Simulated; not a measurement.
System: rock-salt RbI. Method: HSE06 (PAW).

Settings: plane-wave cutoff 460 eV, 6×6×6 k mesh, Fermi–Dirac smearing 0.01 eV, scalar-relativistic PAW data made under PBE.

The volume scan:

| V (Å³/atom) | E − E_lowest (meV/atom) | P (GPa) |
|---|---|---|
| 48.748 | 5.40 | 0.648 |
| 50.299 | 1.02 | 0.268 |
| 51.351 | 0.00 | 0.047 |
| 52.878 | 0.91 | -0.229 |
| 54.168 | 3.57 | -0.427 |

Question: Estimate the bulk modulus from the pressures at 50.299 and 52.878 Å³/atom, and compare it with a fit to all energies.

Answer: B = −V dP/dV. Between V = 50.299 and 52.878 Å³/atom, dP/dV = (-0.229 − (0.268))/(52.878 − 50.299) = -0.193 GPa per Å³/atom; at the midpoint 51.588 Å³/atom this gives B ≈ 9.94 GPa. The third-order Birch–Murnaghan fit gives V0 = 51.593 Å³/atom, B0 = 9.9 GPa, B′ = 5.0, which lies within 1 % of that estimate.

Measured, for comparison: bulk modulus 13.1 GPa (4 K, no zero-point or thermal correction; as tabulated in Doll and Stoll (1998), arXiv:cond-mat/9801031); equilibrium volume per atom 47.89 Å³/atom (low temperature, no zero-point or thermal correction; as tabulated in Doll and Stoll (1998), arXiv:cond-mat/9801031). Computed less measured: bulk modulus -24 %, equilibrium volume per atom +7.7 %.

Spin–orbit coupling is not included.

The computed numbers hold no vibrational or temperature effects.
